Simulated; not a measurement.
# C2HSi (doublet): correlated methods under varied settings at a displaced geometry (v1)

What do other methods and options give for C2HSi (doublet) at this geometry, and how long do they take?

The runs use an electronic-structure code, Gaussian basis; the settings change from run to run.

24 further runs of the same task are left out: 5 that didn't finish, 19 set aside as unsound or not needed. Runs told in other sessions of the task aren't counted.

### Step 1. What is computed

The geometry is a PBE0/def2-TZVP stationary point (not a proven minimum) with its atoms shifted at random (size 0.040 Å).

4 atoms, charge 0, spin multiplicity 2.

Atoms are counted from 1 here; the program's logs count them from 0.

Bond lengths: C1–C2 1.233 Å, C1–H4 1.044 Å, C2–Si3 1.843 Å. Angles: C2–C1–H4 176.4°, C1–C2–Si3 177.0°.

### Step 2. NEVPT2(5,4)/STO-3G

Contents of in.yaml:

```yaml
crystal:
  periodic: [false, false, false]
  atoms:
    - {symbol: C, position_ang: [0.002337, -0.001845, 0.816396]}
    - {symbol: C, position_ang: [0.001504, -0.017987, -0.416757]}
    - {symbol: Si, position_ang: [0.049468, 0.041323, -2.258670]}
    - {symbol: H, position_ang: [-0.053309, -0.021491, 1.859032]}
basis:
  gaussian: {orbitals: STO-3G}
magnetization: {spin_polarized: false, initial_magnetization: 1}
correlation: {method: sc_nevpt2, electrons: outside_noble_gas, active_space: {window: {electrons: 5, orbitals: 4}}}
output: {forces: true}
```

Run with:

```sh
$ dft run in.yaml --threads 1 --pin off --events-out ev --progress --plain --max-ram 2393MiB
```

Standard output, cut to the lines that bear on the results:

```text
Functional definition: HF
  name "HF"
  cite "Fock, Z. Phys. 61, 126 (1930) doi:10.1007/BF01340294"
  parent pbe
[...]
238 factors; integrals over basis functions are off by at most 2.6e-5 eV
[...]
mean field -9818.38573721 eV, -360.8190207016 hartree, gradient 6.5e-10 eV, S^2 0.750000; 5 other end points of the search recorded, 0 dependent functions left out
reference -9818.38573721 eV, -360.8190207016 hartree; 14, 13 occupied and 6, 7 virtual orbitals, 238 factors
state -9819.34154340 eV, -360.8541459312 hartree
state -9819.34154340 eV, -360.8541459312 hartree; corrected -9822.86122879 eV, -360.9834919836 hartree
state -9818.74997087 eV, -360.8324060416 hartree
state -9818.74997087 eV, -360.8324060416 hartree; corrected -9822.99931059 eV, -360.9885663963 hartree
state -9818.74997087 eV, -360.8324060416 hartree; corrected -9822.99931059 eV, -360.9885663963 hartree
the orbitals are reached from a further start. From the first start the search ends at -9819.34151951 eV, -360.8541450533 hartree
[...]
WARN: the results are in doubt because another end's mean lies 0.592 eV lower, and its corrected mean 0.138 eV higher
Total energy: -9822.99931059 eV, -360.9885663963 hartree
Atom 0 at     0.002337    -0.001845     0.816396 Å, force    -0.064774    -0.086918    -2.419122 eV/Å
Atom 1 at     0.001504    -0.017987    -0.416757 Å, force     0.095757     0.115250     0.587963 eV/Å
Atom 2 at     0.049468     0.041323    -2.258670 Å, force    -0.009704    -0.029454    -0.078294 eV/Å
Atom 3 at    -0.053309    -0.021491     1.859032 Å, force    -0.021279     0.001122     1.909452 eV/Å
Dipole moment:    -0.000243     0.003942    -0.159211 e Å
In doubt: another end's mean lies 0.592 eV lower, and its corrected mean 0.138 eV higher
```

It took 0.96 s on 1 thread of Arm Neoverse V1, shared host.

From the report: 24 determinants; active occupations 2.00, 1.96, 1.00, 0.04. The program marks this result as in doubt; its last lines say why.

### Step 3. HF (UHF)/cc-pVDZ

Contents of in.yaml:

```yaml
crystal:
  periodic: [false, false, false]
  atoms:
    - {symbol: C, position_ang: [0.002337, -0.001845, 0.816396]}
    - {symbol: C, position_ang: [0.001504, -0.017987, -0.416757]}
    - {symbol: Si, position_ang: [0.049468, 0.041323, -2.258670]}
    - {symbol: H, position_ang: [-0.053309, -0.021491, 1.859032]}
basis:
  gaussian: {orbitals: cc-pVDZ}
magnetization: {spin_polarized: true, initial_magnetization: 1}
hamiltonian: {xc: hf}
scf: {lower_state_search: off}
output: {orbitals: {seedname: orbitals}}
```

The command is unchanged.

Standard output:

```text
Functional definition: HF
  name "HF"
  cite "Fock, Z. Phys. 61, 126 (1930) doi:10.1007/BF01340294"
  parent pbe
  exchange = exact_x
  correlation = 0
these checks for a lower state are left out or cut short: stability, starts, cluster_reference, orbital_swaps, neighbouring_geometries, increment
495 factors; integrals over basis functions are off by at most 1.2e-3 eV
mean field evaluation 1: about -9932.9884 eV, gradient 1.8e1 eV
mean field evaluation 2: about -9932.9929 eV, gradient 1.8e1 eV
mean field evaluation 4: about -9935.6168 eV, gradient 2.5e0 eV
mean field evaluation 8: about -9935.7668 eV, gradient 3.1e-1 eV
mean field evaluation 16: about -9935.7972 eV, gradient 1.1e-1 eV
mean field -9935.79742910 eV, -365.1338207942 hartree, gradient 2.4e-6 eV, S^2 0.944246; 0 other end points of the search recorded, 0 dependent functions left out
reference -9935.79742910 eV, -365.1338207942 hartree; 14, 13 occupied and 37, 38 virtual orbitals, 495 factors
Total energy: -9935.79742910 eV, -365.1338207942 hartree
Checks for a lower state left out: stability, starts, cluster_reference, orbital_swaps, neighbouring_geometries, increment
```

Run time: 0.48 s. Hardware: 1 thread of Arm Neoverse V1, shared host.

From the report: ⟨S²⟩ of the determinant 0.944 (pure doublet: 0.75).

### Step 4. MRCISD+Q(11,6)/STO-3G

Contents of in.yaml:

```yaml
crystal:
  periodic: [false, false, false]
  atoms:
    - {symbol: C, position_ang: [0.002337, -0.001845, 0.816396]}
    - {symbol: C, position_ang: [0.001504, -0.017987, -0.416757]}
    - {symbol: Si, position_ang: [0.049468, 0.041323, -2.258670]}
    - {symbol: H, position_ang: [-0.053309, -0.021491, 1.859032]}
basis:
  gaussian: {orbitals: STO-3G}
magnetization: {spin_polarized: false, initial_magnetization: 1}
correlation: {method: fic_mrcisd_q, electrons: valence, active_space: {window: {electrons: 11, orbitals: 6}}}
```

Launched as before.

Standard output, cut to the lines that bear on the results:

```text
Functional definition: HF
  name "HF"
  cite "Fock, Z. Phys. 61, 126 (1930) doi:10.1007/BF01340294"
  parent pbe
[...]
238 factors; integrals over basis functions are off by at most 2.6e-5 eV
[...]
mean field -9818.38573721 eV, -360.8190207016 hartree, gradient 2.0e-6 eV, S^2 0.750000; 5 other end points of the search recorded, 0 dependent functions left out
reference -9818.38573721 eV, -360.8190207016 hartree; 14, 13 occupied and 6, 7 virtual orbitals, 238 factors
state -9818.38573721 eV, -360.8190207016 hartree
contracted CI cycle   1: correlation 0.00000000 eV, 0.0000000000 hartree, residual 1.57e1 eV
contracted CI cycle   2: correlation -4.35401924 eV, -0.1600072557 hartree, residual 3.68e0 eV
contracted CI cycle   3: correlation -4.69392139 eV, -0.1724984295 hartree, residual 1.14e0 eV
contracted CI cycle   4: correlation -4.73137653 eV, -0.1738748805 hartree, residual 4.60e-1 eV
contracted CI cycle   5: correlation -4.73679662 eV, -0.1740740650 hartree, residual 1.61e-1 eV
contracted CI cycle   6: correlation -4.73739769 eV, -0.1740961538 hartree, residual 5.48e-2 eV
contracted CI cycle   7: correlation -4.73747380 eV, -0.1740989510 hartree, residual 1.88e-2 eV
contracted CI cycle   8: correlation -4.73748321 eV, -0.1740992967 hartree, residual 5.46e-3 eV
contracted CI cycle   9: correlation -4.73748400 eV, -0.1740993258 hartree, residual 1.97e-3 eV
contracted CI cycle  10: correlation -4.73748410 eV, -0.1740993296 hartree, residual 7.16e-4 eV
state -9818.38573721 eV, -360.8190207016 hartree; corrected -9823.67587528 eV, -361.0134296898 hartree
WARN: 5 active orbitals are nearly empty or full. The corrections depend on them more than the energy does, and are more stable in an active space without them
Total energy: -9823.67587528 eV, -361.0134296898 hartree
```

It took 1.1 s on 1 thread of Arm Neoverse V1, shared host.

From the report: 6 determinants; active occupations 2.00, 2.00, 2.00, 2.00, 2.00, 1.00. The report marks this result as in doubt.

### Step 5. NEVPT4(SD)(9,5)/6-31G

Edit in.yaml of step 4 so:

```diff
@@ -8,4 +8,5 @@
 basis:
-  gaussian: {orbitals: STO-3G}
+  gaussian: {orbitals: 6-31G}
 magnetization: {spin_polarized: false, initial_magnetization: 1}
-correlation: {method: fic_mrcisd_q, electrons: valence, active_space: {window: {electrons: 11, orbitals: 6}}}
+hamiltonian: {pseudopotentials: {relativity: none}}
+correlation: {method: fic_nevpt4_sd, electrons: outside_noble_gas, active_space: {window: {electrons: 9, orbitals: 5}, states: [{multiplicity: 2, weights: [1, 1]}]}}
```

Launched as before.

Standard output, cut to the lines that bear on the results:

```text
Functional definition: HF
  name "HF"
  cite "Fock, Z. Phys. 61, 126 (1930) doi:10.1007/BF01340294"
  parent pbe
[...]
704 factors; integrals over basis functions are off by at most 5.6e-8 eV
[...]
mean field -9933.90590917 eV, -365.0643087189 hartree, gradient 4.8e-6 eV, S^2 0.750000; 5 other end points of the search recorded, 0 dependent functions left out
reference -9933.90590917 eV, -365.0643087189 hartree; 14, 13 occupied and 19, 20 virtual orbitals, 704 factors
state -9933.86761987 eV, -365.0629016128 hartree
state -9929.62621773 eV, -364.9070329592 hartree
state -9933.86761987 eV, -365.0629016128 hartree; corrected -9939.95224986 eV, -365.2865076408 hartree
state -9929.62621773 eV, -364.9070329592 hartree; corrected -9935.82943515 eV, -365.1349969946 hartree
state -9933.35062484 eV, -365.0439023959 hartree
state -9929.07556912 eV, -364.8867969959 hartree
state -9933.35062484 eV, -365.0439023959 hartree; corrected -9940.00364071 eV, -365.2883962195 hartree
state -9929.07556912 eV, -364.8867969959 hartree; corrected -9934.86226481 eV, -365.0994541403 hartree
state -9933.86761987 eV, -365.0629016128 hartree; corrected -9939.95224986 eV, -365.2865076408 hartree
state -9929.62621773 eV, -364.9070329592 hartree; corrected -9935.82943515 eV, -365.1349969946 hartree
WARN: 3 active orbitals are nearly empty or full. The corrections depend on them more than the energy does, and are more stable in an active space without them
Total energy: -9937.89084251 eV, -365.2107523177 hartree
```

It took 3.6 s on 1 thread of Arm Neoverse V1, shared host.

From the report: 5 determinants; active occupations (of the averaged states) 2.00, 2.00, 2.00, 1.50, 1.50. The report marks this result as in doubt.

### Step 6. BCCD/6-31G

Contents of in.yaml:

```yaml
crystal:
  periodic: [false, false, false]
  atoms:
    - {symbol: C, position_ang: [0.002337, -0.001845, 0.816396]}
    - {symbol: C, position_ang: [0.001504, -0.017987, -0.416757]}
    - {symbol: Si, position_ang: [0.049468, 0.041323, -2.258670]}
    - {symbol: H, position_ang: [-0.053309, -0.021491, 1.859032]}
basis:
  gaussian: {orbitals: 6-31G, fitting: {mean_field: def2-universal-jkfit}, point_charges: [{charge: 0.50, position_ang: [3.253, 0.643, -0.472]}]}
magnetization: {spin_polarized: false, initial_magnetization: 1}
hamiltonian: {xc: {name: r2SCAN}}
correlation: {method: bccd, electrons: outside_noble_gas, diis_vectors: 12}
accuracy: high
scf: {lower_state_search: full}
```

Launched as before.

Standard output, cut to the lines that bear on the results:

```text
Functional definition: r2SCAN
  name "r2SCAN"
  cite "Furness, Kaplan, Ning, Perdew & Sun, J. Phys. Chem. Lett. 11, 8208 (2020) doi:10.1021/acs.jpclett.0c02405"
  cite "Furness, Kaplan, Ning, Perdew & Sun, J. Phys. Chem. Lett. 11, 9248 (2020) doi:10.1021/acs.jpclett.0c03077"
  parent r2scan
[...]
296 factors; integrals over basis functions are off by at most 1.8e-2 eV
[...]
mean field -9960.40011547 eV, -366.0379528417 hartree, gradient 9.2e-8 eV, S^2 0.750000; 10 other end points of the search recorded, 0 dependent functions left out
[...]
7 core orbitals not correlated: weight in the atoms' cores, before any rotation towards them, 1.000 or more for the frozen orbitals, at most 0.000 for the correlated occupied ones
reference -9933.63471746 eV, -365.0543426070 hartree; 7, 6 occupied and 19, 20 virtual orbitals, 296 factors
second order -6.07316291 eV of doubles, -0.30861883 eV of singles
cycle   1  -6.18635246 eV  change    1.9e-1 eV  update   9.3e-2
[...]
cycle  34  -6.59490246 eV  change   7.0e-10 eV  update   1.3e-9
Total energy: -9940.22961991 eV, -365.2967008022 hartree
```

It took 14 s on 1 thread of Arm Neoverse V1, shared host.

From the report: correlation -6.5949 eV; largest double amplitude 0.09.

### Step 7. BCCD on ROHF/cc-pVDZ

Contents of in.yaml:

```yaml
crystal:
  periodic: [false, false, false]
  atoms:
    - {symbol: C, position_ang: [0.002337, -0.001845, 0.816396]}
    - {symbol: C, position_ang: [0.001504, -0.017987, -0.416757]}
    - {symbol: Si, position_ang: [0.049468, 0.041323, -2.258670]}
    - {symbol: H, position_ang: [-0.053309, -0.021491, 1.859032]}
basis:
  gaussian: {orbitals: cc-pVDZ}
magnetization: {spin_polarized: false, initial_magnetization: 1}
correlation: {method: bccd, electrons: outside_noble_gas}
scf: {lower_state_search: full}
```

Launched as before.

Standard output, cut to the lines that bear on the results:

```text
Functional definition: HF
  name "HF"
  cite "Fock, Z. Phys. 61, 126 (1930) doi:10.1007/BF01340294"
  parent pbe
[...]
495 factors; integrals over basis functions are off by at most 1.2e-3 eV
[...]
mean field -9935.57585947 eV, -365.1256782603 hartree, gradient 4.0e-10 eV, S^2 0.750000; 12 other end points of the search recorded, 0 dependent functions left out
[...]
determinant -9935.57585947 eV, -365.1256782603 hartree, with singles and doubles -9944.81969120 eV, -365.4653828109 hartree
determinant -9935.57419768 eV, -365.1256171905 hartree, with singles and doubles -9944.81825002 eV, -365.4653298485 hartree
determinant -9935.57585947 eV, -365.1256782603 hartree, with singles and doubles -9944.81971535 eV, -365.4653836982 hartree
determinant -9935.57419768 eV, -365.1256171905 hartree, with singles and doubles -9944.81828830 eV, -365.4653312549 hartree
7 core orbitals not correlated: weight in the atoms' cores, before any rotation towards them, 1.000 or more for the frozen orbitals, at most 0.000 for the correlated occupied ones
reference -9935.57585947 eV, -365.1256782603 hartree; 7, 6 occupied and 37, 38 virtual orbitals, 495 factors
second order -8.45862112 eV of doubles, -0.06780786 eV of singles
cycle   1  -9.22160171 eV  change    2.2e-2 eV  update   6.6e-3
[...]
cycle  10  -9.22462317 eV  change   -3.6e-6 eV  update   1.2e-5
Total energy: -9944.80048264 eV, -365.4646769090 hartree
```

It took 9 s on 1 thread of Arm Neoverse V1, shared host.

From the report: correlation -9.2246 eV; largest double amplitude 0.08.

### Step 8. CASSCF(3,9)/6-31G

Edit in.yaml of step 7 so:

```diff
@@ -8,5 +8,4 @@
 basis:
-  gaussian: {orbitals: cc-pVDZ}
+  gaussian: {orbitals: 6-31G}
 magnetization: {spin_polarized: false, initial_magnetization: 1}
-correlation: {method: bccd, electrons: outside_noble_gas}
-scf: {lower_state_search: full}
+correlation: {active_space: {window: {electrons: 3, orbitals: 9}}}
```

The command is unchanged.

Standard output:

```text
Functional definition: HF
  name "HF"
  cite "Fock, Z. Phys. 61, 126 (1930) doi:10.1007/BF01340294"
  parent pbe
  exchange = exact_x
  correlation = 0
426 factors; integrals over basis functions are off by at most 2.2e-4 eV
mean field evaluation 1: about -9932.1098 eV, gradient 1.9e1 eV
mean field evaluation 2: about -9932.1198 eV, gradient 1.9e1 eV
mean field evaluation 4: about -9933.8444 eV, gradient 2.5e0 eV
mean field evaluation 8: about -9933.9056 eV, gradient 7.7e-2 eV
mean field evaluation 16: about -9933.9057 eV, gradient 2.6e-5 eV
mean field evaluation 32: about -9933.9012 eV, gradient 5.7e-1 eV
mean field evaluation 64: about -9933.9043 eV, gradient 2.9e-6 eV
mean field evaluation 96: about -9933.9048 eV, gradient 1.1e-2 eV
mean field -9933.90573818 eV, -365.0643024351 hartree, gradient 1.5e-6 eV, S^2 0.750000; 5 other end points of the search recorded, 0 dependent functions left out
reference -9933.90573818 eV, -365.0643024351 hartree; 14, 13 occupied and 19, 20 virtual orbitals, 426 factors
state -9934.75671395 eV, -365.0955752176 hartree
Total energy: -9934.75671395 eV, -365.0955752176 hartree
```

Run time: 8 s. Hardware: 1 thread of Arm Neoverse V1, shared host.

From the report: 324 determinants; active occupations 1.92, 0.99, 0.07, 0.01, 0.01, 0.00, 0.00, 0.00, 0.00.

### Step 9. CISD/STO-3G

Edit in.yaml of step 8 so:

```diff
@@ -8,4 +8,5 @@
 basis:
-  gaussian: {orbitals: 6-31G}
+  gaussian: {orbitals: STO-3G}
 magnetization: {spin_polarized: false, initial_magnetization: 1}
-correlation: {active_space: {window: {electrons: 3, orbitals: 9}}}
+correlation: {active_space: {ras: {orbitals: [6, 1, 6], electrons: 13, max_holes: 2, max_particles: 2}, fixed_orbitals: true}}
+scf: {lower_state_search: off}
```

Same command.

Standard output:

```text
Functional definition: HF
  name "HF"
  cite "Fock, Z. Phys. 61, 126 (1930) doi:10.1007/BF01340294"
  parent pbe
  exchange = exact_x
  correlation = 0
these checks for a lower state are left out or cut short: stability, starts, cluster_reference, orbital_swaps, neighbouring_geometries, increment
238 factors; integrals over basis functions are off by at most 2.6e-5 eV
mean field evaluation 1: about -9817.0726 eV, gradient 1.3e1 eV
mean field evaluation 2: about -9817.0842 eV, gradient 1.3e1 eV
mean field evaluation 4: about -9818.3611 eV, gradient 1.6e0 eV
mean field evaluation 8: about -9818.3856 eV, gradient 6.0e-2 eV
mean field evaluation 16: about -9818.3857 eV, gradient 2.0e-3 eV
mean field -9818.38573721 eV, -360.8190207016 hartree, gradient 2.0e-6 eV, S^2 0.750000; 0 other end points of the search recorded, 0 dependent functions left out
reference -9818.38573721 eV, -360.8190207016 hartree; 14, 13 occupied and 6, 7 virtual orbitals, 238 factors
state -9823.12962773 eV, -360.9933554625 hartree
Total energy: -9823.12962773 eV, -360.9933554625 hartree
Checks for a lower state left out: stability, starts, cluster_reference, orbital_swaps, neighbouring_geometries, increment
```

Wall time 0.27 s (1 thread of Arm Neoverse V1, shared host).

From the report: 3,559 determinants.

### Step 10. HF (ROHF)/cc-pVDZ

Contents of in.yaml:

```yaml
crystal:
  periodic: [false, false, false]
  atoms:
    - {symbol: C, position_ang: [0.002337, -0.001845, 0.816396]}
    - {symbol: C, position_ang: [0.001504, -0.017987, -0.416757]}
    - {symbol: Si, position_ang: [0.049468, 0.041323, -2.258670]}
    - {symbol: H, position_ang: [-0.053309, -0.021491, 1.859032]}
basis:
  gaussian: {orbitals: cc-pVDZ, fitting: {mean_field: def2-universal-jkfit}}
magnetization: {spin_polarized: false, initial_magnetization: 1}
hamiltonian: {xc: hf}
output: {forces: true, orbitals: {seedname: orbitals}}
```

The command is unchanged.

Standard output, cut to the lines that bear on the results:

```text
Functional definition: HF
  name "HF"
  cite "Fock, Z. Phys. 61, 126 (1930) doi:10.1007/BF01340294"
  parent pbe
[...]
296 factors; integrals over basis functions are off by at most 1.9e-1 eV
[...]
mean field -9935.57507614 eV, -365.1256494736 hartree, gradient 3.4e-10 eV, S^2 0.750000; 3 other end points of the search recorded, 0 dependent functions left out
[...]
reference -9935.57507614 eV, -365.1256494736 hartree; 14, 13 occupied and 37, 38 virtual orbitals, 296 factors
Total energy: -9935.57507614 eV, -365.1256494736 hartree
Atom 0 at     0.002337    -0.001845     0.816396 Å, force    -0.095042    -0.127294    -3.630366 eV/Å
Atom 1 at     0.001504    -0.017987    -0.416757 Å, force     0.093398     0.115299     2.712657 eV/Å
Atom 2 at     0.049468     0.041323    -2.258670 Å, force    -0.012752    -0.015348    -0.074163 eV/Å
Atom 3 at    -0.053309    -0.021491     1.859032 Å, force     0.014397     0.027343     0.991872 eV/Å
Dipole moment:    -0.010951    -0.000711     0.216213 e Å
```

Run time: 0.9 s. Hardware: 1 thread of Arm Neoverse V1, shared host.

### Step 11. The runs in one table

Where basis and cores are those of an earlier UCCSDT(Q)/cc-pVDZ run (-9945.3195 eV), and the records show the same count of frozen orbitals and kind of state, the miss against it is given; a blank cell means that this couldn't be shown. † marks a result that the program doubts.

| level | correlated | functions | energy (eV) | from UCCSDT(Q) (meV) | time |
| --- | --- | --- | --- | --- | --- |
| NEVPT2(5,4)/STO-3G † | outside noble gas | 20 | -9822.9993 |  | 0.96 s |
| HF (UHF)/cc-pVDZ |  | 51 | -9935.7974 | 9522.1 | 0.48 s |
| MRCISD+Q(11,6)/STO-3G † | valence | 20 | -9823.6759 |  | 1.1 s |
| NEVPT4(SD)(9,5)/6-31G (mean of several states) † | outside noble gas | 33 | -9937.8908 |  | 3.6 s |
| BCCD/6-31G (beside a point charge, on r2SCAN orbitals) | outside noble gas | 33 | -9940.2296 |  | 14 s |
| BCCD on ROHF/cc-pVDZ | outside noble gas | 51 | -9944.8005 | 519.1 | 9 s |
| CASSCF(3,9)/6-31G |  | 33 | -9934.7567 |  | 8 s |
| CISD/STO-3G | valence | 20 | -9823.1296 |  | 0.27 s |
| HF (ROHF)/cc-pVDZ |  | 51 | -9935.5751 | 9744.5 | 0.9 s |

### Step 12. Outcome

```
quantity                                                         value
    runs                                                             9
quickest                                           CISD/STO-3G, 0.27 s
 slowest  BCCD/6-31G (beside a point charge, on r2SCAN orbitals), 14 s
```

**Reading.** Total energies in different bases, with other cores or another treatment of relativity can't be set against each other. BCCD/6-31G (beside a point charge, on r2SCAN orbitals) took 50 times as long as CISD/STO-3G; the jobs differ in more than the method. Hartree-Fock, CASSCF and CASCI lack dynamic correlation by design.
